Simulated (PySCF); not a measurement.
# C3HF3: NMR shifts at several levels of theory

Aim: compute the NMR shifts of C3HF3 (`C#CC(F)(F)F`) at several levels, and see how far they spread and what each costs.

The runs use PySCF 2.14.0, with density-fitted response routines of our own; the level of theory stands in each step. All values are computed, except where a source is named. Atoms count from 0, in the outputs and in this text.

**The experiment to reproduce.**

G. Saielli, R. Bini, A. Bagno, Computational 19F NMR. 2. Organic compounds, RSC Adv. 2014, ESI (exp. from Berger-Braun-Kalinowski 1994 and Everett 1995) reports: ¹⁹F shift of F3, F4, F5 against CFCl3 (phase not stated) -52.1 ppm.

The runs below are set against these values where they give the same quantity.

**1. Starting geometry**

7 atoms, charge 0, multiplicity 1; geometry from: MMFF94s. The atoms were then displaced at random by about 0.03 Å, so the start is not that level's minimum.

Bonds of the start (Å): C0–C1 1.26, C1–C2 1.49, C2–F3 1.30, C2–F4 1.31, C2–F5 1.36, C0–H6 1.06.

**2. Optimising the geometry at PBE0-D3(BJ)/def2-SVP**

Job settings and geometry (Å):

```
{"job": {"xc": "PBE0", "basis": "def2-SVP", "d3": "d3bj", "grid": 1, "shake": 0.03, "kind": "geom"}, "charge": 0, "multiplicity": 1}
C      1.721620     0.353490    -0.185670
C      0.500000     0.120370     0.020310
C     -0.930030    -0.232200     0.273640
F     -1.096290    -1.378220    -0.323930
F     -1.720210     0.714340    -0.175850
F     -1.086060    -0.366580     1.619510
H      2.702820     0.686800    -0.396960
```

Run with:

```sh
$ OMP_NUM_THREADS=1 python probes_run.py task.json out
```

One launch serves the whole session: the jobs run in the order shown.

Output:

```text
step   0  E = -413.62844416  max force = 0.112292
step   1  E = -413.63979115  max force = 0.039498
step   2  E = -413.64079339  max force = 0.014422
step   3  E = -413.64110617  max force = 0.004313
step   4  E = -413.64125218  max force = 0.004028
step   5  E = -413.64129233  max force = 0.001838
step   6  E = -413.64131060  max force = 0.000650
step   7  E = -413.64131572  max force = 0.000428
optimisation converged
```

Wall time 21 s (1 thread of AMD EPYC 7R43, shared host); peak memory 0.37 GiB.

The steps of the relaxation:

```
step  energy from step 0 (eV)  largest force component (eV/Å)
   0                   0.0000                          5.7743
   1                  -0.3088                          2.0311
   2                  -0.3360                          0.7416
   3                  -0.3446                          0.2218
   4                  -0.3485                          0.2071
   5                  -0.3496                          0.0945
   6                  -0.3501                          0.0334
   7                  -0.3503                          0.0220
```

Close pairs (by a distance rule), those that changed most:

| bond | before (Å) | after (Å) | change (Å) |
| --- | --- | --- | --- |
| C0–C1 | 1.261 | 1.207 | -0.054 |
| C2–F5 | 1.362 | 1.331 | -0.030 |
| C2–F3 | 1.303 | 1.332 | +0.029 |
| C1–C2 | 1.494 | 1.469 | -0.026 |
| C2–F4 | 1.312 | 1.331 | +0.019 |
| C0–H6 | 1.058 | 1.076 | +0.018 |

The next job starts from the end point, and lists it.

```csv
at the end point,value
point group (found at 0.08 Å tolerance),C3v
"rotational constants (GHz, main isotopes)","5.739, 2.878, 2.877"
dipole moment (D),2.22
```

**3. Nuclear shieldings: HF/pcSseg-2**

Job settings and geometry (Å):

```
{"job": {"kind": "nmr", "xc": "HF", "basis": "pcSseg-2", "pop": false}, "charge": 0, "multiplicity": 1}
C      1.628685     0.567921    -0.228533
C      0.516436     0.165422     0.010424
C     -0.838120    -0.322072     0.301701
F     -1.068777    -1.484369    -0.305982
F     -1.756599     0.546592    -0.115367
F     -1.009997    -0.502566     1.609585
H      2.620222     0.927072    -0.440778
```

Method: GIAO HF/pcSseg-2 NMR shielding, non-relativistic, gas phase.

Output:

```text
final grid: 73808 points
cycle   1  E = -412.4054337508  dE =  1.283e+00  |g| = 9.772e-01  |ddm| = 2.448e+00
cycle   2  E = -412.5348489733  dE = -1.294e-01  |g| = 6.099e-01  |ddm| = 9.827e-01
cycle   3  E = -412.5910690970  dE = -5.622e-02  |g| = 8.872e-02  |ddm| = 3.146e-01
cycle   4  E = -412.5929004161  dE = -1.831e-03  |g| = 3.785e-02  |ddm| = 1.284e-01
cycle   5  E = -412.5932991786  dE = -3.988e-04  |g| = 9.791e-03  |ddm| = 4.100e-02
cycle   6  E = -412.5933246519  dE = -2.547e-05  |g| = 2.379e-03  |ddm| = 1.269e-02
cycle   7  E = -412.5933273206  dE = -2.669e-06  |g| = 5.872e-04  |ddm| = 3.874e-03
cycle   8  E = -412.5933274764  dE = -1.558e-07  |g| = 1.441e-04  |ddm| = 7.738e-04
cycle   9  E = -412.5933274850  dE = -8.618e-09  |g| = 3.409e-05  |ddm| = 1.888e-04
cycle  10  E = -412.5933274855  dE = -5.427e-10  |g| = 7.978e-06  |ddm| = 1.137e-04
converged SCF energy = -412.5933274855

GIAO shielding tensors (ppm)
atom      isotropic    diamagn.    paramagn.     s11        s22        s33       span
  0 C      107.253     261.162    -153.909     40.556     40.609    240.594    200.038
  1 C      118.595     264.941    -146.346     23.469     23.512    308.804    285.335
  2 C       85.390     240.029    -154.639     81.087     87.514     87.570      6.484
  3 F      279.647     467.730    -188.083    196.830    266.280    375.832    179.002
  4 F      279.604     467.800    -188.196    196.916    266.380    375.516    178.600
  5 F      279.675     466.952    -187.277    196.957    266.383    375.685    178.728
  6 H       28.673      31.283      -2.610     24.014     24.014     37.991     13.977
```

Run time: 9.7 s. Hardware: 1 thread of AMD EPYC 7R43, shared host; peak memory 0.82 GiB.

The references, computed at this level on geometries of the same kind, shield at (ppm): ¹H TMS 31.68, ¹³C TMS 191.5, ¹⁹F CFCl3 245.3. Their shielding less the atom's gives the shift. The references are single molecules in the gas phase, so shifts against H2O, NH3, PH3, H3PO4 or CFCl3 are not on the usual liquid scales and can be off by tens of ppm. Atoms listed in one row are averaged.

```csv
atoms,environment,σ (ppm),δ (ppm),measured
C2,CF3 carbon,85.4,106.1,–
C0,terminal alkyne carbon,107.3,84.2,–
C1,alkyne carbon,118.6,72.9,–
H6,hydrogen on a terminal alkyne carbon,28.67,3.01,–
"F3, F4, F5",fluorine of a CF3 group,279.6,-34.4,-52.1
```

Measured data from: G. Saielli, R. Bini, A. Bagno, Computational 19F NMR. 2. Organic compounds, RSC Adv. 2014, ESI (exp. from Berger-Braun-Kalinowski 1994 and Everett 1995), against CFCl3.

**4. NMR shieldings: LDA/pcSseg-2**

The job, as its differences from that of step 3:

```diff
@@ -1,2 +1,2 @@
-{"job": {"kind": "nmr", "xc": "HF", "basis": "pcSseg-2", "pop": false}, "charge": 0, "multiplicity": 1}
+{"job": {"kind": "nmr", "xc": "LDA", "basis": "pcSseg-2", "pop": false}, "charge": 0, "multiplicity": 1}
 C      1.628685     0.567921    -0.228533
```

Method: GIAO LDA/pcSseg-2 NMR shielding, non-relativistic, gas phase.

Output:

```text
coarse grid: 7136 points
cycle   1  E = -411.4920749394  dE =  9.442e-01  |g| = 9.219e-01  |ddm| = 2.678e+00
cycle   2  E = -411.1343660415  dE =  3.577e-01  |g| = 1.782e+00  |ddm| = 1.269e+00
cycle   3  E = -411.6076261483  dE = -4.733e-01  |g| = 3.089e-01  |ddm| = 8.814e-01
cycle   4  E = -411.6252070056  dE = -1.758e-02  |g| = 1.681e-01  |ddm| = 3.227e-01
cycle   5  E = -411.6319113392  dE = -6.704e-03  |g| = 3.986e-02  |ddm| = 1.249e-01
cycle   6  E = -411.6322633588  dE = -3.520e-04  |g| = 7.456e-03  |ddm| = 3.989e-02
cycle   7  E = -411.6322754520  dE = -1.209e-05  |g| = 1.755e-03  |ddm| = 6.491e-03
cycle   8  E = -411.6322759481  dE = -4.961e-07  |g| = 1.786e-04  |ddm| = 2.039e-03
final grid: 73808 points
cycle   9  E = -411.6240811426  dE = -6.938e-05  |g| = 3.411e-03  |ddm| = 4.265e-02
cycle  10  E = -411.6240779791  dE =  3.163e-06  |g| = 5.604e-03  |ddm| = 4.542e-03
cycle  11  E = -411.6240824461  dE = -4.467e-06  |g| = 1.016e-03  |ddm| = 3.143e-03
cycle  12  E = -411.6240824657  dE = -1.968e-08  |g| = 9.893e-04  |ddm| = 1.188e-03
cycle  13  E = -411.6240826955  dE = -2.298e-07  |g| = 8.970e-05  |ddm| = 6.188e-04
cycle  14  E = -411.6240826967  dE = -1.220e-09  |g| = 3.904e-05  |ddm| = 7.655e-05
cycle  15  E = -411.6240826970  dE = -2.533e-10  |g| = 1.261e-05  |ddm| = 2.517e-05
converged SCF energy = -411.6240826970

GIAO shielding tensors (ppm)
atom      isotropic    diamagn.    paramagn.     s11        s22        s33       span
  0 C       95.732     260.528    -164.796     25.102     25.151    236.942    211.841
  1 C       97.225     265.171    -167.945     -1.774     -1.740    295.190    296.965
  2 C       49.044     241.014    -191.970     37.511     54.777     54.842     17.331
  3 F      212.428     469.246    -256.819    124.503    200.219    312.560    188.057
  4 F      212.330     469.333    -257.003    124.533    200.311    312.145    187.612
  5 F      212.438     468.514    -256.075    124.637    200.319    312.359    187.722
  6 H       28.561      31.567      -3.006     24.201     24.202     37.279     13.077
```

Wall time 24 s (1 thread of AMD EPYC 7R43, shared host); peak memory 0.66 GiB.

In short: δ C2 131.2, C0 84.6, C1 83.1, F3 -74.2, H6 2.21 ppm (means over like atoms).

**5. NMR shieldings: PBE/pcSseg-2**

The job, as its differences from that of step 4:

```diff
@@ -1,2 +1,2 @@
-{"job": {"kind": "nmr", "xc": "LDA", "basis": "pcSseg-2", "pop": false}, "charge": 0, "multiplicity": 1}
+{"job": {"kind": "nmr", "xc": "PBE", "basis": "pcSseg-2", "pop": false}, "charge": 0, "multiplicity": 1}
 C      1.628685     0.567921    -0.228533
```

Level: GIAO PBE/pcSseg-2 NMR shielding, non-relativistic, gas phase.

Output:

```text
coarse grid: 7136 points
cycle   1  E = -413.9817289589  dE =  9.687e-01  |g| = 9.575e-01  |ddm| = 2.236e+00
cycle   2  E = -413.6096032833  dE =  3.721e-01  |g| = 1.826e+00  |ddm| = 1.270e+00
cycle   3  E = -414.1058511801  dE = -4.962e-01  |g| = 3.115e-01  |ddm| = 8.772e-01
cycle   4  E = -414.1237680649  dE = -1.792e-02  |g| = 1.688e-01  |ddm| = 3.243e-01
cycle   5  E = -414.1305739804  dE = -6.806e-03  |g| = 3.977e-02  |ddm| = 1.220e-01
cycle   6  E = -414.1309354622  dE = -3.615e-04  |g| = 7.369e-03  |ddm| = 3.498e-02
cycle   7  E = -414.1309470772  dE = -1.161e-05  |g| = 1.802e-03  |ddm| = 6.816e-03
cycle   8  E = -414.1309475820  dE = -5.048e-07  |g| = 1.916e-04  |ddm| = 1.783e-03
final grid: 73808 points
cycle   9  E = -414.1307387410  dE = -1.163e-04  |g| = 8.757e-03  |ddm| = 6.153e-02
cycle  10  E = -414.1307120688  dE =  2.667e-05  |g| = 1.578e-02  |ddm| = 1.619e-02
cycle  11  E = -414.1307532854  dE = -4.122e-05  |g| = 1.271e-03  |ddm| = 8.218e-03
cycle  12  E = -414.1307535924  dE = -3.070e-07  |g| = 3.550e-04  |ddm| = 1.949e-03
cycle  13  E = -414.1307536105  dE = -1.802e-08  |g| = 1.863e-04  |ddm| = 3.935e-04
cycle  14  E = -414.1307536161  dE = -5.675e-09  |g| = 7.753e-05  |ddm| = 1.483e-04
cycle  15  E = -414.1307536174  dE = -1.296e-09  |g| = 3.688e-05  |ddm| = 6.593e-05
cycle  16  E = -414.1307536177  dE = -2.558e-10  |g| = 7.293e-06  |ddm| = 2.412e-05
converged SCF energy = -414.1307536177

GIAO shielding tensors (ppm)
atom      isotropic    diamagn.    paramagn.     s11        s22        s33       span
  0 C      101.569     264.227    -162.658     32.733     32.782    239.193    206.460
  1 C      101.850     269.856    -168.006      5.089      5.123    295.340    290.251
  2 C       51.561     238.287    -186.726     39.784     57.418     57.481     17.697
  3 F      217.545     469.704    -252.160    130.332    201.946    320.356    190.023
  4 F      217.454     469.804    -252.349    130.372    202.046    319.944    189.572
  5 F      217.554     468.872    -251.318    130.462    202.043    320.156    189.694
  6 H       28.949      31.346      -2.397     24.564     24.564     37.719     13.155
```

It took 31 s on 1 thread of AMD EPYC 7R43, shared host; peak memory 0.68 GiB.

Key values: δ C2 127.8, C0 77.8, C1 77.5, F3 -74.6, H6 2.23 ppm (means over like atoms).

**6. Nuclear shieldings: BLYP/pcSseg-2**

The job, as its differences from that of step 5:

```diff
@@ -1,2 +1,2 @@
-{"job": {"kind": "nmr", "xc": "PBE", "basis": "pcSseg-2", "pop": false}, "charge": 0, "multiplicity": 1}
+{"job": {"kind": "nmr", "xc": "BLYP", "basis": "pcSseg-2", "pop": false}, "charge": 0, "multiplicity": 1}
 C      1.628685     0.567921    -0.228533
```

Level: GIAO BLYP/pcSseg-2 NMR shielding, non-relativistic, gas phase.

Output:

```text
coarse grid: 7136 points
cycle   1  E = -414.3345022600  dE =  9.736e-01  |g| = 1.025e+00  |ddm| = 2.190e+00
cycle   2  E = -413.8929733518  dE =  4.415e-01  |g| = 1.986e+00  |ddm| = 1.415e+00
cycle   3  E = -414.4755134352  dE = -5.825e-01  |g| = 3.203e-01  |ddm| = 9.785e-01
cycle   4  E = -414.4933125665  dE = -1.780e-02  |g| = 1.864e-01  |ddm| = 3.502e-01
cycle   5  E = -414.5016143238  dE = -8.302e-03  |g| = 4.458e-02  |ddm| = 1.381e-01
cycle   6  E = -414.5020756042  dE = -4.613e-04  |g| = 7.699e-03  |ddm| = 4.148e-02
cycle   7  E = -414.5020881102  dE = -1.251e-05  |g| = 2.051e-03  |ddm| = 7.273e-03
cycle   8  E = -414.5020887735  dE = -6.632e-07  |g| = 2.270e-04  |ddm| = 2.035e-03
final grid: 73808 points
cycle   9  E = -414.4999482537  dE = -8.489e-05  |g| = 7.786e-03  |ddm| = 4.796e-02
cycle  10  E = -414.4999261702  dE =  2.208e-05  |g| = 1.435e-02  |ddm| = 1.226e-02
cycle  11  E = -414.4999577739  dE = -3.160e-05  |g| = 8.914e-04  |ddm| = 7.129e-03
cycle  12  E = -414.4999577542  dE =  1.966e-08  |g| = 9.304e-04  |ddm| = 1.471e-03
cycle  13  E = -414.4999579491  dE = -1.949e-07  |g| = 2.567e-04  |ddm| = 7.172e-04
cycle  14  E = -414.4999579650  dE = -1.592e-08  |g| = 5.949e-05  |ddm| = 2.159e-04
cycle  15  E = -414.4999579656  dE = -6.254e-10  |g| = 2.854e-05  |ddm| = 4.835e-05
converged SCF energy = -414.4999579656

GIAO shielding tensors (ppm)
atom      isotropic    diamagn.    paramagn.     s11        s22        s33       span
  0 C      100.150     261.449    -161.299     30.595     30.646    239.208    208.614
  1 C       99.053     267.794    -168.741      0.808      0.844    295.508    294.700
  2 C       46.535     236.564    -190.029     35.332     52.104     52.169     16.838
  3 F      216.690     470.808    -254.118    127.893    199.493    322.684    194.791
  4 F      216.604     470.900    -254.296    127.940    199.595    322.278    194.338
  5 F      216.703     470.002    -253.299    128.021    199.598    322.488    194.467
  6 H       29.123      31.841      -2.719     24.779     24.779     37.811     13.033
```

It took 29 s on 1 thread of AMD EPYC 7R43, shared host; peak memory 0.71 GiB.

Key values: δ C2 128.5, C1 76.0, C0 74.9, F3 -73.5, H6 2.25 ppm (means over like atoms).

**7. Shielding tensors: BP86/pcSseg-2**

The job, as its differences from that of step 6:

```diff
@@ -1,2 +1,2 @@
-{"job": {"kind": "nmr", "xc": "BLYP", "basis": "pcSseg-2", "pop": false}, "charge": 0, "multiplicity": 1}
+{"job": {"kind": "nmr", "xc": "BP86", "basis": "pcSseg-2", "pop": false}, "charge": 0, "multiplicity": 1}
 C      1.628685     0.567921    -0.228533
```

Level: GIAO BP86/pcSseg-2 NMR shielding, non-relativistic, gas phase.

Output:

```text
coarse grid: 7136 points
cycle   1  E = -414.3964992937  dE =  9.724e-01  |g| = 9.749e-01  |ddm| = 2.237e+00
cycle   2  E = -414.0145923987  dE =  3.819e-01  |g| = 1.857e+00  |ddm| = 1.299e+00
cycle   3  E = -414.5244650263  dE = -5.099e-01  |g| = 3.136e-01  |ddm| = 9.027e-01
cycle   4  E = -414.5427456128  dE = -1.828e-02  |g| = 1.690e-01  |ddm| = 3.287e-01
cycle   5  E = -414.5496368203  dE = -6.891e-03  |g| = 3.966e-02  |ddm| = 1.266e-01
cycle   6  E = -414.5499961048  dE = -3.593e-04  |g| = 7.351e-03  |ddm| = 3.755e-02
cycle   7  E = -414.5500075788  dE = -1.147e-05  |g| = 1.705e-03  |ddm| = 6.565e-03
cycle   8  E = -414.5500080166  dE = -4.379e-07  |g| = 1.777e-04  |ddm| = 1.572e-03
final grid: 73808 points
cycle   9  E = -414.5465042496  dE = -9.785e-05  |g| = 2.711e-03  |ddm| = 6.794e-02
cycle  10  E = -414.5465036338  dE =  6.159e-07  |g| = 3.077e-03  |ddm| = 6.071e-03
cycle  11  E = -414.5465049499  dE = -1.316e-06  |g| = 1.559e-03  |ddm| = 3.093e-03
cycle  12  E = -414.5465053925  dE = -4.426e-07  |g| = 7.250e-04  |ddm| = 1.408e-03
cycle  13  E = -414.5465054839  dE = -9.141e-08  |g| = 2.297e-04  |ddm| = 5.841e-04
cycle  14  E = -414.5465054939  dE = -1.004e-08  |g| = 2.510e-05  |ddm| = 1.663e-04
cycle  15  E = -414.5465054941  dE = -1.135e-10  |g| = 9.044e-06  |ddm| = 1.856e-05
converged SCF energy = -414.5465054941

GIAO shielding tensors (ppm)
atom      isotropic    diamagn.    paramagn.     s11        s22        s33       span
  0 C      101.785     262.045    -160.260     33.014     33.063    239.280    206.266
  1 C      102.114     268.433    -166.318      5.490      5.524    295.329    289.839
  2 C       51.578     239.055    -187.477     40.089     57.290     57.353     17.264
  3 F      218.808     469.439    -250.631    132.039    203.311    321.074    189.035
  4 F      218.718     469.528    -250.810    132.080    203.411    320.664    188.584
  5 F      218.817     468.624    -249.807    132.167    203.408    320.875    188.709
  6 H       28.977      31.667      -2.689     24.598     24.598     37.736     13.138
```

It took 29 s on 1 thread of AMD EPYC 7R43, shared host; peak memory 0.71 GiB.

This run: δ C2 127.6, C0 77.4, C1 77.1, F3 -74.8, H6 2.26 ppm (means over like atoms).

**8. NMR shieldings: OPBE/pcSseg-2**

The job, as its differences from that of step 7:

```diff
@@ -1,2 +1,2 @@
-{"job": {"kind": "nmr", "xc": "BP86", "basis": "pcSseg-2", "pop": false}, "charge": 0, "multiplicity": 1}
+{"job": {"kind": "nmr", "xc": "OPBE", "basis": "pcSseg-2", "pop": false}, "charge": 0, "multiplicity": 1}
 C      1.628685     0.567921    -0.228533
```

With the program's defaults for keys left out, this is: GIAO OPBE/pcSseg-2 NMR shielding, non-relativistic, gas phase.

Output:

```text
coarse grid: 7136 points
cycle   1  E = -414.1880663311  dE =  9.717e-01  |g| = 9.631e-01  |ddm| = 2.294e+00
cycle   2  E = -413.8566196375  dE =  3.314e-01  |g| = 1.755e+00  |ddm| = 1.266e+00
cycle   3  E = -414.3152785970  dE = -4.587e-01  |g| = 2.954e-01  |ddm| = 8.336e-01
cycle   4  E = -414.3308281291  dE = -1.555e-02  |g| = 1.664e-01  |ddm| = 3.095e-01
cycle   5  E = -414.3376062813  dE = -6.778e-03  |g| = 3.596e-02  |ddm| = 1.146e-01
cycle   6  E = -414.3379125143  dE = -3.062e-04  |g| = 7.019e-03  |ddm| = 2.973e-02
cycle   7  E = -414.3379229958  dE = -1.048e-05  |g| = 1.767e-03  |ddm| = 7.059e-03
cycle   8  E = -414.3379235048  dE = -5.089e-07  |g| = 2.275e-04  |ddm| = 1.798e-03
final grid: 73808 points
cycle   9  E = -414.3324265682  dE = -2.779e-04  |g| = 1.900e-02  |ddm| = 1.795e-01
cycle  10  E = -414.3323752626  dE =  5.131e-05  |g| = 2.660e-02  |ddm| = 3.049e-02
cycle  11  E = -414.3324704750  dE = -9.521e-05  |g| = 3.607e-03  |ddm| = 1.662e-02
cycle  12  E = -414.3324729323  dE = -2.457e-06  |g| = 6.692e-04  |ddm| = 2.943e-03
cycle  13  E = -414.3324729016  dE =  3.066e-08  |g| = 6.796e-04  |ddm| = 7.464e-04
cycle  14  E = -414.3324730178  dE = -1.161e-07  |g| = 1.007e-04  |ddm| = 4.922e-04
cycle  15  E = -414.3324730195  dE = -1.783e-09  |g| = 5.295e-05  |ddm| = 8.618e-05
cycle  16  E = -414.3324730200  dE = -4.532e-10  |g| = 1.197e-05  |ddm| = 3.587e-05
converged SCF energy = -414.3324730200

GIAO shielding tensors (ppm)
atom      isotropic    diamagn.    paramagn.     s11        s22        s33       span
  0 C      108.382     271.433    -163.051     41.834     41.880    241.431    199.597
  1 C      109.409     276.723    -167.315     16.690     16.721    294.816    278.126
  2 C       61.261     239.627    -178.366     49.815     66.953     67.013     17.198
  3 F      228.281     469.695    -241.414    144.419    213.829    326.596    182.177
  4 F      228.201     469.818    -241.618    144.465    213.944    326.193    181.727
  5 F      228.289     468.719    -240.430    144.544    213.922    326.401    181.857
  6 H       28.984      30.561      -1.577     24.527     24.527     37.896     13.369
```

Run time: 30 s. Hardware: 1 thread of AMD EPYC 7R43, shared host; peak memory 0.71 GiB.

In short: δ C2 123.2, C0 76.0, C1 75.0, F3 -73.1, H6 2.22 ppm (means over like atoms).

**9. Run by run: NMR shifts**

Shifts (ppm), means over like atoms, with basis size and wall time (the measured row can stand on another reference than the computed rows):

```
          run     C2    C0    C1    H6     F3  functions   time
  HF/pcSseg-2  106.1  84.2  72.9  3.01  -34.4        230  9.7 s
 LDA/pcSseg-2  131.2  84.6  83.1  2.21  -74.2        230   24 s
 PBE/pcSseg-2  127.8  77.8  77.5  2.23  -74.6        230   31 s
BLYP/pcSseg-2  128.5  74.9  76.0  2.25  -73.5        230   29 s
BP86/pcSseg-2  127.6  77.4  77.1  2.26  -74.8        230   29 s
OPBE/pcSseg-2  123.2  76.0  75.0  2.22  -73.1        230   30 s
     measured      –     –     –     –  -52.1          –      –
```

Measured: G. Saielli, R. Bini, A. Bagno, Computational 19F NMR. 2. Organic compounds, RSC Adv. 2014, ESI (exp. from Berger-Braun-Kalinowski 1994 and Everett 1995).

**10. Summary of results**

```
                                                               quantity                  value
                                                            point group                    C3v
                                   rotational constants (main isotopes)   5.74, 2.88, 2.88 GHz
                                   ¹³C shifts against TMS (HF/pcSseg-2)  106.1, 84.2, 72.9 ppm
                                    ¹H shifts against TMS (HF/pcSseg-2)               3.01 ppm
¹⁹F shifts against CFCl3 (HF/pcSseg-2, means over atoms taken as alike)              -34.4 ppm
                               measured, and computed on the same scale  F3 δ -52.1, -34.4 ppm
                                               range of the shift of F3     -74.8 to -34.4 ppm
```

What this shows: Single values in the summary come from the first run of each kind that ended normally (HF/pcSseg-2), which need not be the best level. The start was shaken at random, so part of the energy gained undoes that. Relaxing lowered the energy by 0.350 eV in 7 steps; the close pair that moved most is C0–C1, from 1.261 to 1.207 Å. At HF/pcSseg-2: The largest span, 285 ppm, is at C1, where the paramagnetic term is -146 ppm. The one measured ¹⁹F shift is missed by +17.7 ppm (computed less measured, unscaled). Vibration, temperature and solvent are missing from the calculation, so part of the miss against the measured shifts is not the functional's. Across the 6 runs the shift of F3 (with its like atoms) moves most, between -74.8 (BP86/pcSseg-2) and -34.4 ppm (HF/pcSseg-2). For the one measured ¹⁹F shift, HF/pcSseg-2 misses least (17.7 ppm, 9.7 s) and BP86/pcSseg-2 most (22.7 ppm, 29 s). One molecule ranks no method: errors cancel, and vibration and temperature are missing from all runs.
